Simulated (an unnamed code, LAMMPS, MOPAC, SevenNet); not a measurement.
**Wurtzite CdS, elastic constant C13**

Reference value: 46.2 GPa (measured, temperature not stated, not corrected to a static lattice; as tabulated in Oses et al. (2018), arXiv:1811.08464).

| level (code) | value (GPa) | cell (Å³/atom) |
|---|---|---|
| ionic model fan2014 (rigid ions, LAMMPS) | 48.7 | 24.49 |
| PM7 semi-empirical Hartree-Fock (MOPAC) | 97.5 | 25.81 |
| SevenNet-l3i5 | 38.9 | 26.23 |
| LDA (unnamed code) | … | 23.85 |
| PBE (unnamed code) | 37.3 | 26.03 |
| PBEsol (unnamed code) | 45.0 | 24.71 |
| r²SCAN (unnamed code) | 44.6 | 25.40 |
| B3LYP (VWN-RPA form) (unnamed code) | … | 26.63 |
| Hartree–Fock (unnamed code) | 37.5 | 27.52 |

Q: Fill in the missing entries.

A: 
- LDA (unnamed code), value (GPa): 50.6
- B3LYP (VWN-RPA form) (unnamed code), value (GPa): 35.7

Differences against the reference: ionic model fan2014 +5.4 %, PM7 semi-empirical Hartree-Fock (MOPAC) +111 %, SevenNet-l3i5 -15.8 %, LDA +9.5 %, PBE -19.3 %, PBEsol -2.6 %, r²SCAN -3.5 %, B3LYP (VWN-RPA form) -23 %, Hartree–Fock -18.8 %.

The reference's temperature isn't stated, so close values are not ranked against it. Off by more than 25 %, or 35 % on the side where a correction would as a rule narrow the miss (bounds picked here): PM7 semi-empirical Hartree-Fock (MOPAC) (+111 %).

The measured value isn't corrected to a static lattice, so vibrations enter the comparison.  PM7 semi-empirical Hartree-Fock (MOPAC): the method was fitted mainly to molecules. PM7 semi-empirical Hartree-Fock (MOPAC): the run uses a supercell at the zone centre in place of a k mesh. Each level is taken at its own relaxed cell. Cutoffs and k meshes differ between the levels. The unnamed code's density-functional and Hartree–Fock values are scalar-relativistic unless marked +SOC, with PAW data made under PBE.

Empirical potentials (ionic model fan2014) are fitted to chosen data: where that held the value shown, agreement is built in, and what lay outside the fit can be far off. Machine-learned potentials (SevenNet-l3i5) are trained on DFT data: a solid inside that data is no test of them.

Differences are worked out from the printed values.
